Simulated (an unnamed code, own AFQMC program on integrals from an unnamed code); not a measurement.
# SiO (triplet): quantum Monte Carlo beside coupled cluster at distance Si1–O2 = 1.913 Å, 6-31G

How near does AFQMC come to the top of the ladder for SiO (triplet)?

The runs use the unnamed code, Gaussian basis, and an in-house AFQMC program on its integrals; all values are calculated; 6-31G, frozen cores.

Plan: Full CI; PBE (unrestricted); r2SCAN (unrestricted); PBE0 (unrestricted); B3LYP (unrestricted); wB97M-V (unrestricted); B2PLYP (unrestricted); CCSD(T) on UHF; Full CI; Full CI (quintet); CCSDT(Q) on UHF; CCSDTQ on UHF; Phaseless AFQMC, CISD trial on UHF; Phaseless AFQMC, single-determinant trial on UHF.

9 further runs of the same task are left out: 1 for a known fault of the program, 8 that didn't finish. Runs told in other sessions of the task aren't counted.

### 1 What is computed

The geometry derives from a PBE0/def2-TZVP stationary point (not a proven minimum). One bond is set to the value named and the two fragments are kept rigid.

2 atoms, charge 0, spin multiplicity 3.

Atoms are counted from 1 here; the program's logs count them from 0.

Bond lengths: Si1–O2 1.913 Å.

### 2 Full CI

Contents of in.yaml:

```yaml
crystal:
  periodic: [false, false, false]
  atoms:
    - {symbol: Si, position_ang: [0.000000, 0.000000, 0.000000]}
    - {symbol: O, position_ang: [0.000000, 0.000000, 1.913000]}
basis:
  gaussian: {orbitals: 6-31G}
magnetization: {spin_polarized: false, initial_magnetization: 2}
correlation: {method: fci, electrons: outside_noble_gas}
```

Launch:

```
dft run in.yaml --threads 1 --pin off --events-out ev --progress --plain --max-ram 24576MiB --backend cuda --devices 0, --max-vram 18GiB
```

What it wrote (excerpt; [...] marks lines left out):

```text
Functional definition: HF
  name "HF"
  cite "Fock, Z. Phys. 61, 126 (1930) doi:10.1007/BF01340294"
  parent pbe
[...]
389 factors; integrals over basis functions are off by at most 4.1e-8 eV
[...]
mean field -9895.24367655 eV, -363.6434978760 hartree, gradient 8.6e-7 eV, S^2 2.000000; 15 other end points of the search recorded, 0 dependent functions left out
[...]
determinant -9895.24367655 eV, -363.6434978760 hartree, with singles and doubles -9898.98970224 eV, -363.7811617811 hartree
determinant -9895.00333921 eV, -363.6346656419 hartree, with singles and doubles -9898.70698729 eV, -363.7707721982 hartree
determinant -9893.89257989 eV, -363.5938459896 hartree, with singles and doubles -9898.13785729 eV, -363.7498570567 hartree
determinant -9895.24367655 eV, -363.6434978760 hartree, with singles and doubles -9899.00718793 eV, -363.7818043685 hartree
determinant -9895.00333921 eV, -363.6346656419 hartree, with singles and doubles -9898.71041364 eV, -363.7708981145 hartree
6 core orbitals not correlated: weight in the atoms' cores, before any rotation towards them, 1.000 or more for the frozen orbitals, at most 0.000 for the correlated occupied ones
reference -9895.24367655 eV, -363.6434978760 hartree; 6, 4 occupied and 10, 12 virtual orbitals, 389 factors
state -9899.33993772 eV, -363.7940326977 hartree
Total energy: -9899.33993772 eV, -363.7940326977 hartree
```

Run time: 35 s. Hardware: 1 × NVIDIA H100 80GB HBM3 with 1 thread of AMD EPYC 7R13 (Zen 3), shared host; peak host memory 1.5 GiB.

From the report: 4,777,056 determinants, symmetry A1.

### 3 PBE (unrestricted)

Contents of in.yaml:

```yaml
crystal:
  periodic: [false, false, false]
  atoms:
    - {symbol: Si, position_ang: [0.000000, 0.000000, 0.000000]}
    - {symbol: O, position_ang: [0.000000, 0.000000, 1.913000]}
basis:
  gaussian: {orbitals: 6-31G}
magnetization: {spin_polarized: true, initial_magnetization: 2}
hamiltonian: {xc: {name: PBE}}
output: {orbitals: {seedname: orbitals}}
```

Launch:

```
dft run in.yaml --threads 1 --pin off --events-out ev --progress --plain --max-ram 8192MiB --backend cpu
```

What it wrote:

```text
Functional definition: PBE
  name "PBE"
  cite "Perdew, Burke & Ernzerhof, Phys. Rev. Lett. 77, 3865 (1996) doi:10.1103/PhysRevLett.77.3865"
  parent pbe
  parameter kappa = 0.804
  parameter beta = 0.06672455060314922
  exchange = pbe_x(kappa = kappa, mu = beta*pi^2/3)
  correlation = pbe_c(beta = beta)
215 factors; integrals over basis functions are off by at most 1.8e-4 eV
mean field evaluation 1: about -9902.9968 eV, gradient 4.4e1 eV
mean field evaluation 2: about -9715.1550 eV, gradient 1.2e2 eV
mean field evaluation 4: about -9906.0729 eV, gradient 3.4e1 eV
mean field evaluation 8: about -9913.1261 eV, gradient 2.4e-1 eV
mean field evaluation 16: about -9913.1272 eV, gradient 4.9e-6 eV
mean field evaluation 32: about -9911.9649 eV, gradient 6.3e0 eV
mean field evaluation 64: about -9912.5323 eV, gradient 8.4e-1 eV
mean field -9913.12722520 eV, -364.3007061670 hartree, gradient 4.8e-6 eV, S^2 2.003644; 11 other end points of the search recorded, 0 dependent functions left out
reference -9913.12725021 eV, -364.3007070861 hartree; 12, 10 occupied and 10, 12 virtual orbitals, 215 factors
Total energy: -9913.12725021 eV, -364.3007070861 hartree
```

Run time: 1.8 s. Hardware: 1 thread of AMD EPYC 7R13 (Zen 3), shared host; peak memory 1.5 GiB.

From the report: ⟨S²⟩ of the determinant 2.004 (pure triplet: 2.00).

### 4 r2SCAN (unrestricted)

Changes to in.yaml since step 3:

```diff
@@ -8,3 +8,2 @@
 magnetization: {spin_polarized: true, initial_magnetization: 2}
-hamiltonian: {xc: {name: PBE}}
-output: {orbitals: {seedname: orbitals}}
+hamiltonian: {xc: {name: r2SCAN}}
```

Launched as before.

What it wrote (excerpt; [...] marks lines left out):

```text
Functional definition: r2SCAN
  name "r2SCAN"
  cite "Furness, Kaplan, Ning, Perdew & Sun, J. Phys. Chem. Lett. 11, 8208 (2020) doi:10.1021/acs.jpclett.0c02405"
  cite "Furness, Kaplan, Ning, Perdew & Sun, J. Phys. Chem. Lett. 11, 9248 (2020) doi:10.1021/acs.jpclett.0c03077"
  parent r2scan
[...]
215 factors; integrals over basis functions are off by at most 1.8e-4 eV
[...]
mean field -9917.43328945 eV, -364.4589511097 hartree, gradient 3.2e-5 eV, S^2 2.008537; 12 other end points of the search recorded, 0 dependent functions left out
reference -9917.43329819 eV, -364.4589514309 hartree; 12, 10 occupied and 10, 12 virtual orbitals, 215 factors
Total energy: -9917.43329819 eV, -364.4589514309 hartree
```

It took 3.3 s on 1 thread of AMD EPYC 7R13 (Zen 3), shared host; peak memory 1.5 GiB.

From the report: ⟨S²⟩ of the determinant 2.009 (pure triplet: 2.00).

### 5 PBE0 (unrestricted)

Changes to in.yaml since step 4:

```diff
@@ -8,2 +8,3 @@
 magnetization: {spin_polarized: true, initial_magnetization: 2}
-hamiltonian: {xc: {name: r2SCAN}}
+hamiltonian: {xc: {name: PBE0}}
+output: {orbitals: {seedname: orbitals}}
```

Launched as before.

What it wrote (excerpt; [...] marks lines left out):

```text
Functional definition: PBE0
  name "PBE0"
  cite "Adamo & Barone, J. Chem. Phys. 110, 6158 (1999) doi:10.1063/1.478522"
  cite "Perdew, Burke & Ernzerhof, Phys. Rev. Lett. 77, 3865 (1996) doi:10.1103/PhysRevLett.77.3865"
  parent pbe
[...]
215 factors; integrals over basis functions are off by at most 1.8e-4 eV
[...]
mean field -9913.69338399 eV, -364.3215121188 hartree, gradient 1.8e-5 eV, S^2 2.005469; 4 other end points of the search recorded, 0 dependent functions left out
reference -9913.69340272 eV, -364.3215128071 hartree; 12, 10 occupied and 10, 12 virtual orbitals, 215 factors
Total energy: -9913.69340272 eV, -364.3215128071 hartree
```

Wall time 1.2 s (1 thread of AMD EPYC 7R13 (Zen 3), shared host); peak memory 1.5 GiB.

From the report: ⟨S²⟩ of the determinant 2.005 (pure triplet: 2.00).

### 6 B3LYP (unrestricted)

Changes to in.yaml since step 5:

```diff
@@ -8,3 +8,2 @@
 magnetization: {spin_polarized: true, initial_magnetization: 2}
-hamiltonian: {xc: {name: PBE0}}
-output: {orbitals: {seedname: orbitals}}
+hamiltonian: {xc: {name: B3LYP}}
```

The command is unchanged.

What it wrote (excerpt; [...] marks lines left out):

```text
Functional definition: B3LYP
  name "B3LYP"
  cite "Stephens, Devlin, Chabalowski & Frisch, J. Phys. Chem. 98, 11623 (1994) doi:10.1021/j100096a001"
  cite "Becke, Phys. Rev. A 38, 3098 (1988) doi:10.1103/PhysRevA.38.3098"
  cite "Lee, Yang & Parr, Phys. Rev. B 37, 785 (1988) doi:10.1103/PhysRevB.37.785"
  cite "Vosko, Wilk & Nusair, Can. J. Phys. 58, 1200 (1980) doi:10.1139/p80-159"
[...]
215 factors; integrals over basis functions are off by at most 1.8e-4 eV
[...]
mean field -9919.75297535 eV, -364.5441979942 hartree, gradient 1.9e-5 eV, S^2 2.005942; 4 other end points of the search recorded, 0 dependent functions left out
reference -9919.75313318 eV, -364.5442037942 hartree; 12, 10 occupied and 10, 12 virtual orbitals, 215 factors
Total energy: -9919.75313318 eV, -364.5442037942 hartree
```

Wall time 1.2 s (1 thread of AMD EPYC 7R13 (Zen 3), shared host); peak memory 1.5 GiB.

From the report: ⟨S²⟩ of the determinant 2.006 (pure triplet: 2.00).

### 7 wB97M-V (unrestricted)

Changes to in.yaml since step 6:

```diff
@@ -8,2 +8,3 @@
 magnetization: {spin_polarized: true, initial_magnetization: 2}
-hamiltonian: {xc: {name: B3LYP}}
+hamiltonian: {xc: {name: wB97M-V}}
+output: {orbitals: {seedname: orbitals}}
```

Same command.

What it wrote (excerpt; [...] marks lines left out):

```text
Functional definition: wB97M-V
  name "wB97M-V"
  cite "Mardirossian & Head-Gordon, J. Chem. Phys. 144, 214110 (2016) doi:10.1063/1.4952647"
  cite "Becke, J. Chem. Phys. 107, 8554 (1997) doi:10.1063/1.475007"
  cite "Vydrov & Van Voorhis, J. Chem. Phys. 133, 244103 (2010) doi:10.1063/1.3521275"
  # Of w^i u^j: cxij and so on, Table III.
[...]
  gx(w, u) = 1 - cx + cx01*u + cx10*w
  gss(w, u) = css00 + css04*u^4 + css10*w + css20*w^2 + css43*w^4*u^3
  gos(w, u) = cos00 + cos10*w + (cos20 + cos21*u)*w^2 + (cos60 + cos61*u)*w^6
[...]
      + integral(e_c_pw_mod_opposite_spin*gos(b97_w_opposite, b97_u_opposite)) + vv10(b, c)
215 factors; integrals over basis functions are off by at most 1.8e-4 eV
103 factors; integrals over basis functions are off by at most 3.1e-6 eV
[...]
mean field -9918.16894517 eV, -364.4859859586 hartree, gradient 2.0e-5 eV, S^2 2.004660; 4 other end points of the search recorded, 0 dependent functions left out
reference -9918.16897152 eV, -364.4859869269 hartree; 12, 10 occupied and 10, 12 virtual orbitals, 215 factors
Total energy: -9918.16897152 eV, -364.4859869269 hartree
```

Run time: 5 s. Hardware: 1 thread of AMD EPYC 7R13 (Zen 3), shared host; peak memory 1.5 GiB.

From the report: ⟨S²⟩ of the determinant 2.005 (pure triplet: 2.00).

### 8 B2PLYP (unrestricted)

Changes to in.yaml since step 7:

```diff
@@ -8,3 +8,3 @@
 magnetization: {spin_polarized: true, initial_magnetization: 2}
-hamiltonian: {xc: {name: wB97M-V}}
-output: {orbitals: {seedname: orbitals}}
+hamiltonian: {xc: {name: B2PLYP}}
+correlation: {electrons: outside_noble_gas}
```

The command is unchanged.

What it wrote (excerpt; [...] marks lines left out):

```text
Functional definition: B2PLYP
  name "B2PLYP"
  cite "Grimme, J. Chem. Phys. 124, 034108 (2006) doi:10.1063/1.2148954"
  cite "Becke, Phys. Rev. A 38, 3098 (1988) doi:10.1103/PhysRevA.38.3098"
  cite "Lee, Yang & Parr, Phys. Rev. B 37, 785 (1988) doi:10.1103/PhysRevB.37.785"
[...]
215 factors; integrals over basis functions are off by at most 1.8e-4 eV
[...]
mean field -9912.26486606 eV, -364.2690150533 hartree, gradient 7.1e-6 eV, S^2 2.009161; 8 other end points of the search recorded, 0 dependent functions left out
6 core orbitals not correlated: weight in the atoms' cores, before any rotation towards them, 1.000 or more for the frozen orbitals, at most 0.000 for the correlated occupied ones
reference -9912.26496570 eV, -364.2690187150 hartree; 6, 4 occupied and 10, 12 virtual orbitals, 215 factors
second order -4.37241903 eV of doubles, -0.00000000 eV of singles
Total energy: -9913.44551884 eV, -364.3124032426 hartree
```

It took 2 s on 1 thread of AMD EPYC 7R13 (Zen 3), shared host; peak memory 1.5 GiB.

From the report: ⟨S²⟩ of the determinant 2.009 (pure triplet: 2.00).

### 9 CCSD(T) on UHF

Changes to in.yaml since step 8:

```diff
@@ -8,3 +8,2 @@
 magnetization: {spin_polarized: true, initial_magnetization: 2}
-hamiltonian: {xc: {name: B2PLYP}}
-correlation: {electrons: outside_noble_gas}
+correlation: {method: ccsd_t, electrons: outside_noble_gas, hamiltonian_folder: ham}
```

Launch:

```
dft run in.yaml --threads 1 --pin off --events-out ev --progress --plain --max-ram 24576MiB --backend cuda --devices 0, --max-vram 18GiB
```

What it wrote (excerpt; [...] marks lines left out):

```text
Functional definition: HF
  name "HF"
  cite "Fock, Z. Phys. 61, 126 (1930) doi:10.1007/BF01340294"
  parent pbe
[...]
215 factors; integrals over basis functions are off by at most 1.8e-4 eV
[...]
mean field -9895.30044897 eV, -363.6455842241 hartree, gradient 3.4e-6 eV, S^2 2.018896; 18 other end points of the search recorded, 0 dependent functions left out
determinant -9895.30044897 eV, -363.6455842241 hartree, with singles and doubles -9898.98912816 eV, -363.7811406842 hartree
determinant -9895.07088712 eV, -363.6371479817 hartree, with singles and doubles -9898.70717740 eV, -363.7707791846 hartree
determinant -9893.99408395 eV, -363.5975761950 hartree, with singles and doubles -9898.14618571 eV, -363.7501631203 hartree
determinant -9893.41588889 eV, -363.5763279187 hartree, with singles and doubles -9897.84063218 eV, -363.7389342351 hartree
determinant -9892.22498908 eV, -363.5325631577 hartree, with singles and doubles -9895.34132070 eV, -363.6470862324 hartree
determinant -9895.30044897 eV, -363.6455842241 hartree, with singles and doubles -9899.00763794 eV, -363.7818209061 hartree
determinant -9895.07088712 eV, -363.6371479817 hartree, with singles and doubles -9898.71103442 eV, -363.7709209275 hartree
6 core orbitals not correlated: weight in the atoms' cores, before any rotation towards them, 1.000 or more for the frozen orbitals, at most 0.000 for the correlated occupied ones
reference -9895.30044897 eV, -363.6455842241 hartree; 6, 4 occupied and 10, 12 virtual orbitals, 215 factors
second order -3.24327101 eV of doubles, -0.00000000 eV of singles
cycle   1  -3.70718777 eV  change    1.2e-6 eV  update   4.1e-6
perturbative correction -0.12000100 eV, -0.0044099553 hartree
Total energy: -9899.12763774 eV, -363.7862308171 hartree
```

Run time: 27 s. Hardware: 1 × NVIDIA H100 80GB HBM3 with 1 thread of AMD EPYC 7R13 (Zen 3), shared host; peak host memory 1.5 GiB.

From the report: ⟨S²⟩ of the determinant 2.019 (pure triplet: 2.00); correlation -3.8272 eV; T1 0.030; largest double amplitude 0.09.

This run also writes the integrals to the folder ham.

### 10 Full CI

Contents of in.yaml:

```yaml
hamiltonian:
  integrals:
    folder: ../ham
correlation: {method: fci}
```

The command is unchanged.

What it wrote:

```text
Functional definition: HF
  name "HF"
  cite "Fock, Z. Phys. 61, 126 (1930) doi:10.1007/BF01340294"
  parent pbe
  exchange = exact_x
  correlation = 0
reference -9895.30044897 eV, -363.6455842241 hartree; 6, 4 occupied and 10, 12 virtual orbitals, 215 factors
state -9899.33994520 eV, -363.7940329726 hartree
Total energy: -9899.33994520 eV, -363.7940329726 hartree
```

Run time: 25 s. Hardware: 1 × NVIDIA H100 80GB HBM3 with 1 thread of AMD EPYC 7R13 (Zen 3), shared host; peak host memory 1.5 GiB.

From the report: 3,644,832 determinants.

### 11 Full CI (quintet)

Contents of in.yaml:

```yaml
crystal:
  periodic: [false, false, false]
  atoms:
    - {symbol: Si, position_ang: [0.000000, 0.000000, 0.000000]}
    - {symbol: O, position_ang: [0.000000, 0.000000, 1.913000]}
basis:
  gaussian: {orbitals: 6-31G}
magnetization: {spin_polarized: false, initial_magnetization: 4}
correlation: {method: fci, electrons: outside_noble_gas}
```

Launched as before.

What it wrote (excerpt; [...] marks lines left out):

```text
Functional definition: HF
  name "HF"
  cite "Fock, Z. Phys. 61, 126 (1930) doi:10.1007/BF01340294"
  parent pbe
[...]
392 factors; integrals over basis functions are off by at most 4.1e-8 eV
[...]
mean field -9893.10522341 eV, -363.5649111728 hartree, gradient 1.9e-6 eV, S^2 6.000000; 10 other end points of the search recorded, 0 dependent functions left out
[...]
determinant -9893.10522341 eV, -363.5649111728 hartree, with singles and doubles -9896.43805672 eV, -363.6873905378 hartree
determinant -9892.84403570 eV, -363.5553127015 hartree, with singles and doubles -9895.23960636 eV, -363.6433482993 hartree
determinant -9890.34660762 eV, -363.4635339124 hartree, with singles and doubles -9892.89054391 eV, -363.5570218467 hartree
6 core orbitals not correlated: weight in the atoms' cores, before any rotation towards them, 1.000 or more for the frozen orbitals, at most 0.000 for the correlated occupied ones
reference -9893.10522341 eV, -363.5649111728 hartree; 7, 3 occupied and 9, 13 virtual orbitals, 392 factors
state -9896.52055393 eV, -363.6904222542 hartree
Total energy: -9896.52055393 eV, -363.6904222542 hartree
```

Run time: 26 s. Hardware: 1 × NVIDIA H100 80GB HBM3 with 1 thread of AMD EPYC 7R13 (Zen 3), shared host; peak host memory 1.5 GiB.

From the report: 1,601,600 determinants, symmetry B1.

### 12 CCSDT(Q) on UHF

Contents of in.yaml:

```yaml
crystal:
  periodic: [false, false, false]
  atoms:
    - {symbol: Si, position_ang: [0.000000, 0.000000, 0.000000]}
    - {symbol: O, position_ang: [0.000000, 0.000000, 1.913000]}
basis:
  gaussian: {orbitals: 6-31G}
magnetization: {spin_polarized: true, initial_magnetization: 2}
correlation: {method: ccsdt_q, electrons: outside_noble_gas}
```

The command is unchanged.

What it wrote (excerpt; [...] marks lines left out):

```text
Functional definition: HF
  name "HF"
  cite "Fock, Z. Phys. 61, 126 (1930) doi:10.1007/BF01340294"
  parent pbe
[...]
389 factors; integrals over basis functions are off by at most 4.1e-8 eV
[...]
mean field -9895.30055562 eV, -363.6455881433 hartree, gradient 3.0e-6 eV, S^2 2.018897; 18 other end points of the search recorded, 0 dependent functions left out
determinant -9895.30055562 eV, -363.6455881433 hartree, with singles and doubles -9898.98927306 eV, -363.7811460091 hartree
determinant -9895.07100643 eV, -363.6371523664 hartree, with singles and doubles -9898.70733560 eV, -363.7707849985 hartree
determinant -9893.99421300 eV, -363.5975809375 hartree, with singles and doubles -9898.14635389 eV, -363.7501693009 hartree
determinant -9893.41601457 eV, -363.5763325370 hartree, with singles and doubles -9897.84078635 eV, -363.7389399008 hartree
determinant -9892.22513262 eV, -363.5325684327 hartree, with singles and doubles -9895.34152243 eV, -363.6470936461 hartree
determinant -9895.30055562 eV, -363.6455881433 hartree, with singles and doubles -9899.00778190 eV, -363.7818261963 hartree
determinant -9895.07100643 eV, -363.6371523664 hartree, with singles and doubles -9898.71119272 eV, -363.7709267452 hartree
6 core orbitals not correlated: weight in the atoms' cores, before any rotation towards them, 1.000 or more for the frozen orbitals, at most 0.000 for the correlated occupied ones
reference -9895.30055562 eV, -363.6455881433 hartree; 6, 4 occupied and 10, 12 virtual orbitals, 389 factors
second order -3.24333335 eV of doubles, -0.00000000 eV of singles
cycle   1  -3.39730050 eV  change   -1.5e-1 eV  update   9.8e-2
[...]
cycle  36  -3.99440700 eV  change   -3.1e-7 eV  update   1.3e-7
perturbative correction -0.05663292 eV, -0.0020812213 hartree
WARN: these amplitudes may be one of several solutions (largest doubles amplitude 0.61, level shift 0.00 eV)
Total energy: -9899.35159553 eV, -363.7944611142 hartree
```

It took 36 s on 1 × NVIDIA H100 80GB HBM3 with 1 thread of AMD EPYC 7R13 (Zen 3), shared host; peak host memory 1.5 GiB.

From the report: ⟨S²⟩ of the determinant 2.019 (pure triplet: 2.00); correlation -4.0510 eV; T1 0.039; largest double amplitude 0.61. The report flags that the cluster equations may have other roots.

### 13 CCSDTQ on UHF

Changes to in.yaml since step 12:

```diff
@@ -8,2 +8,2 @@
 magnetization: {spin_polarized: true, initial_magnetization: 2}
-correlation: {method: ccsdt_q, electrons: outside_noble_gas}
+correlation: {method: ccsdtq, electrons: outside_noble_gas}
```

Same command.

What it wrote (excerpt; [...] marks lines left out):

```text
Functional definition: HF
  name "HF"
  cite "Fock, Z. Phys. 61, 126 (1930) doi:10.1007/BF01340294"
  parent pbe
[...]
389 factors; integrals over basis functions are off by at most 4.1e-8 eV
[...]
mean field -9895.30055562 eV, -363.6455881433 hartree, gradient 3.0e-6 eV, S^2 2.018897; 18 other end points of the search recorded, 0 dependent functions left out
determinant -9895.30055562 eV, -363.6455881433 hartree, with singles and doubles -9898.98927306 eV, -363.7811460091 hartree
determinant -9895.07100643 eV, -363.6371523664 hartree, with singles and doubles -9898.70733560 eV, -363.7707849985 hartree
determinant -9893.99421300 eV, -363.5975809375 hartree, with singles and doubles -9898.14635389 eV, -363.7501693009 hartree
determinant -9893.41601457 eV, -363.5763325370 hartree, with singles and doubles -9897.84078635 eV, -363.7389399008 hartree
determinant -9892.22513262 eV, -363.5325684327 hartree, with singles and doubles -9895.34152243 eV, -363.6470936461 hartree
determinant -9895.30055562 eV, -363.6455881433 hartree, with singles and doubles -9899.00778190 eV, -363.7818261963 hartree
determinant -9895.07100643 eV, -363.6371523664 hartree, with singles and doubles -9898.71119272 eV, -363.7709267452 hartree
6 core orbitals not correlated: weight in the atoms' cores, before any rotation towards them, 1.000 or more for the frozen orbitals, at most 0.000 for the correlated occupied ones
reference -9895.30055562 eV, -363.6455881433 hartree; 6, 4 occupied and 10, 12 virtual orbitals, 389 factors
second order -3.24333335 eV of doubles, -0.00000000 eV of singles
cycle   1  -3.39730050 eV  change   -1.5e-1 eV  update   9.8e-2
[...]
cycle  35  -4.03572854 eV  change    5.6e-7 eV  update   1.1e-6
WARN: these amplitudes may be one of several solutions (largest doubles amplitude 0.70, level shift 0.00 eV)
Total energy: -9899.33628416 eV, -363.7938984317 hartree
```

It took 53 s on 1 × NVIDIA H100 80GB HBM3 with 1 thread of AMD EPYC 7R13 (Zen 3), shared host; peak host memory 1.5 GiB.

From the report: ⟨S²⟩ of the determinant 2.019 (pure triplet: 2.00); correlation -4.0357 eV; T1 0.040; largest double amplitude 0.70. The report flags that the cluster equations may have other roots.

(Part 1 of 2 ends here.)
